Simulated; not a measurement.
Problem. C (diamond, space group No. 227) is relaxed with DFT-PBEsol with PAW potentials. What lattice parameters of the conventional cell result?

Solution. a = 3.554 Å.

Problem. Is it a metal or does it have a gap at this level?

Solution. A gap of 4.03 eV, indirect.

Measured, for comparison: gap (eV) 5.48 [0 K or low temperature; as given in arXiv:1206.3780] against 4.03; a (Å) 3.553 [static lattice; 0 K; as given in Daniel Mejia-Rodriguez, S. B. Trickey, Physical review. B. (2018), arXiv:1807.09216] against 3.554. The calculation is for a static lattice.

Space group Fd-3m (diamond). Symmetry was held in the PBEsol relaxation.

Potentials: the later of the program's two PAW sets.
